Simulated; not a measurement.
Results of r²SCAN (plane waves, PAW) for rock-salt ScN.

Numerical settings: plane-wave cutoff 560 eV, 14×14×14 k mesh, Fermi–Dirac smearing 0.01 eV, scalar-relativistic PAW data made under PBE.

The cell is scaled about its equilibrium volume:

```
V (Å³/atom)  P (GPa)  direct gap at Γ (eV)  smallest gap on the k mesh (eV)
-----------  -------  --------------------  -------------------------------
10.693         14.95                 2.905                            0.205
10.920          9.45                 2.876                            0.250
11.148          4.49                 2.846                            0.291
11.375          0.00                 2.815                            0.329
11.603         -4.05                 2.784                            0.364
11.830         -7.71                 2.752                            0.396
12.058        -11.02                 2.720                            0.425
```

The fundamental gap (0.33 eV at the equilibrium volume, with added k points) lies elsewhere than Γ–Γ.

Measured, for comparison: band gap 0.9 ± 0.1 eV (temperature not stated, not corrected to a static lattice, indirect Γ-X, our sources range from 0.90 to 1.30; as tabulated in Qteish et al. (2006), arXiv:cond-mat/0611435).

The program is an electronic-structure code.
